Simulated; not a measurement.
Results of r²SCAN (plane waves, PAW) for chalcopyrite AgAlSe₂.

Run with plane-wave cutoff 560 eV, 8×8×8 k mesh, Fermi–Dirac smearing 0.01 eV, no spin polarisation, scalar-relativistic PAW data made under PBE.

Cell (measured lattice):

```xyz
8
Lattice="-2.9750 2.9750 5.3750 2.9750 -2.9750 5.3750 2.9750 2.9750 -5.3750" Properties=species:S:1:pos:R:3 pbc="T T T"
Al     0.0000     0.0000     5.3750
Al     2.9750     0.0000     2.6875
Ag     0.0000     0.0000     0.0000
Ag     0.0000     2.9750     2.6875
Se     1.3095     1.4875     6.7188
Se     1.4875    -1.3095     4.0312
Se     1.6655     1.4875     1.3437
Se     1.4875     4.2845    -1.3438
```

Task: Estimate the band gap that the calculation returns.

Result: 
- band gap: 1.78 eV

Measured, for comparison: band gap 2.55 eV (temperature not stated, no zero-point or thermal correction, direct or pseudo-direct at Γ; as tabulated in Ghosh et al. (2024), arXiv:2401.16805).

Note: cell and atoms aren't relaxed at this level (largest force component 0.35 eV/Å, pressure 1.9 GPa).

Spin–orbit coupling is not included.

Computed values are for the static lattice.
